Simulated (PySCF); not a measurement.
# 1-hexene: geometry, NMR shifts, spin-spin couplings, electronic excitations and core binding energies

Aim: predict the NMR shifts, spin-spin couplings, electronic excitations and core binding energies of 1-hexene (`C=CCCCC`).

The runs use PySCF 2.14.0, with density-fitted response routines of our own; the level of theory stands in each step. All values are computed, except where a source is named. Atoms count from 0, in the outputs and in this text.

## Step 1: The starting structure

18 atoms, charge 0, multiplicity 1; geometry from: MMFF94s.

Bonds of the start (Å): C0–C1 1.34, C1–C2 1.50, C2–C3 1.53, C3–C4 1.53, C4–C5 1.52, C0–H6 1.09, C0–H7 1.09, C1–H8 1.09, C2–H9 1.10, C2–H10 1.10, C3–H11 1.10, C3–H12 1.10, C4–H13 1.10, C4–H14 1.10, C5–H15 1.09, C5–H16 1.09, C5–H17 1.09.

## Step 2: Geometry optimisation at PBE0-D3(BJ)/def2-SVP

The job: settings as JSON, then the geometry in Å.

```
{"job": {"xc": "PBE0", "basis": "def2-SVP", "d3": "d3bj", "grid": 1, "kind": "geom"}, "charge": 0, "multiplicity": 1}
C     -3.221719     0.348668     0.193122
C     -2.176177     0.078137    -0.598247
C     -0.939948    -0.642872    -0.143044
C      0.300547     0.242824    -0.275459
C      1.560564    -0.496427     0.175702
C      2.796883     0.378911     0.045753
H     -3.235948     0.060334     1.239586
H     -4.091518     0.869804    -0.195009
H     -2.211750     0.384104    -1.642033
H     -0.819782    -1.544981    -0.754800
H     -1.046718    -0.975328     0.896797
H      0.173321     1.151270     0.327025
H      0.418741     0.564252    -1.318137
H      1.452825    -0.813460     1.219538
H      1.696508    -1.402321    -0.426446
H      2.706612     1.279286     0.661795
H      3.685605    -0.169324     0.373662
H      2.951953     0.687125    -0.993135
```

Launch:

```bash
$ OMP_NUM_THREADS=1 python probes_run.py task.json out
```

One launch serves the whole session: the jobs run in the order shown.

**Question.** This job is followed by: GIAO PBE0/pcSseg-1 NMR shielding, non-relativistic, gas phase; B3LYP/pcJ-1 indirect spin-spin coupling, non-relativistic, gas phase; TDDFT wB97X-D/def2-SVPD, vertical, gas phase, core orbitals frozen in the response; GIAO wB97X-D/pcSseg-1 NMR shielding, non-relativistic, gas phase; delta-SCF UKS SCAN, pcX-2 on the ionised atom, pcseg-1 elsewhere, spin-free X2C. Predict these results of the whole session: point group; rotational constants (main isotopes); 13C shifts against TMS (PBE0/pcSseg-1); 1H shifts against TMS (PBE0/pcSseg-1, means over atoms taken as alike); surface potential, 1st and 99th percentile; largest coupling of the table (B3LYP/pcJ-1); lowest singlet (wB97X-D/def2-SVPD); lowest triplet; vertical ionisation energy (ΔSCF); C1s binding energies, SCAN/pcX-2; range of the shift of C2.

As calculated:

```
                                                              quantity                                                                value
                                                           point group                                                                   C1
                                  rotational constants (main isotopes)                                                13.42, 1.25, 1.23 GHz
                                13C shifts against TMS (PBE0/pcSseg-1)                             148.9, 121.9, 40.1, 36.4, 27.1, 16.6 ppm
1H shifts against TMS (PBE0/pcSseg-1, means over atoms taken as alike)                         6.05, 5.33, 5.21, 1.94, 1.19, 1.10, 1.02 ppm
                                 surface potential, 1st and 99th percentile                                                   -0.77 V and 0.62 V
                           largest coupling of the table (B3LYP/pcJ-1)                                              1J(C,H) C0–H7, 168.2 Hz
                                    lowest singlet (wB97X-D/def2-SVPD)                                          7.45 eV (167 nm), f = 0.504
                                                        lowest triplet                                                              4.50 eV
                                     vertical ionisation energy (ΔSCF)                                                              9.53 eV
                                      C1s binding energies, SCAN/pcX-2  C2 290.56, C5 290.53, C4 290.48, C1 290.41, C3 290.37, C0 290.01 eV
                                              range of the shift of C2                                                     39.0 to 40.1 ppm
```

In words: Relaxing lowered the energy by 0.039 eV in 4 steps; the close pair that moved most is C1–H8, from 1.088 to 1.099 Å. No frequency check was run at this level, so the end point may be a saddle. At PBE0/pcSseg-1: The largest span, 242 ppm, is at C1, where the paramagnetic term is -220 ppm. Of the pairs tabulated at B3LYP/pcJ-1, C0–H7 couples most strongly (168.2 Hz; Fermi contact 167.1 Hz). Couplings across rotatable bonds belong to this one conformer; where others are populated, the observed values are averages, and the simulated multiplets take (2 J gauche + J anti)/3 across rotating chain bonds. At wB97X-D/def2-SVPD, the highest states lie near or above the ionisation energy, where they hang on the basis. ΔSCF puts the ionisation energy at 9.53 eV, 0.31 eV above −ε(HOMO). The dipole moment, 0.46 D, compares with 0.34 D measured (one conformer here). The C1s levels kept as sound span 0.56 eV, from C0 (terminal =CH2 carbon) up to C2 (allylic sp3 CH2). In ppm, C2 moves most: its shift spreads over 1.1 ppm, from 39.0 (wB97X-D/pcSseg-1) to 40.1 (PBE0/pcSseg-1).

**Sources of the measured values.**

Muller, Mokrushina, Arlt, J. Chem. Eng. Data 57 (2012) 1231, supporting information reports: dipole moment (phase not stated) 0.34 D.

NIST CCCBDB Release 22 (SRD 101), experimental polarizabilities reports, for the gas: polarisability 11.65 Å³.

Cost: 6 timed runs behind this (inputs of 18 atoms) needed 20 to 76 s of wall time each (median 49 s), on one thread of Arm Neoverse V1. For example: wB97X-D/pcSseg-1 NMR shielding, 20 s; PBE0/pcSseg-1 NMR shielding, 23 s; PBE0-D3(BJ)/def2-SVP geometry optimisation, 38 s; B3LYP/pcJ-1 indirect spin-spin coupling, 60 s; TDDFT wB97X-D/def2-SVPD, 74 s. Each time covers all that its run computed. The hosts were shared, so the times are rough.
